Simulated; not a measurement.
## Energy of anatase TiO2 (metastable phase) less that of rutile TiO2, by level of theory

Reference value: 9 ± 1 meV/atom (measured, 298 K, enthalpy difference of bulk phases, surface part removed, sources range from 9 to 18; as tabulated in Ranade et al. (2002), doi:10.1073/pnas.251534898).

**Question.** What do LDA, PBE, PBEsol, PBE-D3(BJ), PBE-D4, r²SCAN, HSE06 give, and how far is each from the reference?

**Answer.** 
```csv
level (code),value (meV/atom),difference (meV/atom)
LDA,-12,-21
PBE,-33,-42
PBEsol,-21,-30
PBE-D3(BJ),-9,-18
PBE-D4,-14,-23
r²SCAN,-14,-23
HSE06,-31,-40
```

The reference is too small against the doubts on it for a ranking. Wrong order of the two phases: LDA, PBE, PBEsol, PBE-D3(BJ), PBE-D4, r²SCAN, HSE06. All 7 levels lie below the reference.

The reference has no zero-point or thermal correction, while the calculations are for a static lattice, so the differences are not the levels' errors alone.  Each level is taken at its own relaxed cell. The program's density-functional and Hartree–Fock values are scalar-relativistic unless marked +SOC, with PAW data made under PBE.

Differences are worked out from the printed values.

The program is a quantum-chemistry and plane-wave code.
